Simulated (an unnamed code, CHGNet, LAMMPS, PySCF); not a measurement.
3C-SiC, lattice parameter a

Reference value: 4.346 Å (measured, static lattice: zero-point anharmonic expansion removed, our sources range from 4.341 to 4.348; as tabulated in Mejia-Rodriguez and Trickey (2018), arXiv:1807.09216).

```
level (code)                           value (Å)  error (%)
--------------------------------  --------------  ---------
Vashishta SiC.vashishta (LAMMPS)           4.358      +0.28
CHGNet-r²SCAN                              4.354      +0.18
PBE (PySCF)                         4.384 ± 0.02      +0.87
Hartree–Fock (unnamed code)             4.361 ± 0.0001      +0.35
MP2 (PySCF)                         4.347 ± 0.02      +0.02
```

Once the reference is moved by up to 0.12 % (a margin picked here for doubts on the reference and the settings) and values within 0.10 % count as equal, the nearest can be MP2 (+0.02 %), CHGNet-r²SCAN (+0.18 %) or Vashishta SiC.vashishta (+0.28 %). Of all five levels, PBE (+0.87 %) misses by most. Within 0.5 %: Vashishta SiC.vashishta, CHGNet-r²SCAN, Hartree–Fock, MP2.

A ± on a computed value is a rough bar: for PBE and MP2 a floor set from checks against published values, for Hartree–Fock only the change from a 6×6×6 to an 8×8×8 k-mesh.

Empirical potentials (Vashishta SiC.vashishta) are fitted to chosen data: where that held the value shown, agreement is built in, and what lay outside the fit can be far off. Machine-learned potentials (CHGNet-r²SCAN) are trained on DFT data: a solid inside that data is no test of them.

Differences are worked out from the printed values.

The unnamed code is a quantum-chemistry and plane-wave program.
